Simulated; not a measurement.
**Question.** V3Si (A15 (Cr3Si type), Pm-3n) is relaxed with plane-wave PAW HSE06. What lattice parameters of the conventional cell result?

**Answer.** a = 4.658 Å.

**Question.** Is it a metal or does it have a gap at this level?

**Answer.** No gap at this level.

Measured, for comparison: a (Å) 4.724 [temperature not stated; as given in arXiv:2309.11055] against 4.658. The calculation is for a static lattice.

The cell was relaxed with HSE06 under the symmetry of its start. Magnetic state: ferromagnetic, the only order run, not a proven ground state. Other orbital occupations within this spin state were not tried. The hybrid run found no gap, on a coarse k-mesh.

Potentials: the later of the program's two PAW sets.
